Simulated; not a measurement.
In DFT-r²SCAN with PAW potentials, CdTe in the zinc blende structure (F-43m) relaxes to a = 6.559 Å. Cd has 4 nearest neighbours from 2.84 Å (tetrahedral); Te has 4 nearest neighbours from 2.84 Å (tetrahedral). Its formation energy from the elements is -566 meV/atom, with no fitted shifts.

The Kohn–Sham gap is 1.16 eV (direct). The valence maximum lies at Γ and the conduction minimum at Γ. The screened hybrid HSE06 puts the gap at 1.51 eV. Gap from r²SCAN with spin–orbit coupling: 0.90 eV. Electrons at the band edge weigh 0.090 mₑ (isotropic).

An equation-of-state fit gives a bulk modulus of 40.3 GPa. The relaxed-ion elastic constants in GPa are C11 = 51.5, C12 = 34.7, C44 = 19.9. The elastic constants imply a Debye temperature near 161 K. Without the LO–TO term the highest mode at Γ lies at 136 cm^-1. Bader charges are Cd +0.62, Te -0.62 e.

Measured, for comparison: gap (eV) 1.63 [direct; static lattice; as given in Anna Miglio, Véronique Brousseau-Couture, Emile Godbout et al., npj Computational Materials (2020), arXiv:2011.12765] against 1.16 (0.90 with spin–orbit coupling); HSE06 1.51; a (Å) 6.480 [room temperature; as given in M J Lucero, T M Henderson, G E Scuseria, Journal of Physics Condensed Matter (2012), arXiv:1111.4515] against 6.559; B₀ (GPa) 43.7 [room temperature; as given in arXiv:2303.01780] against 40.3. The calculation is for a static lattice.

The r²SCAN relaxation kept the symmetry of its start; of distortions, only those at the zone centre were tested. The references are the lowest solids computed at this level, not always the standard phases. Spin–orbit coupling is left out wherever it is not named.

Potentials: the earlier of the program's two PAW sets. The files were generated under PBE; for other functionals the program regenerates the frozen cores, and for LDA and PBEsol the local potential too.
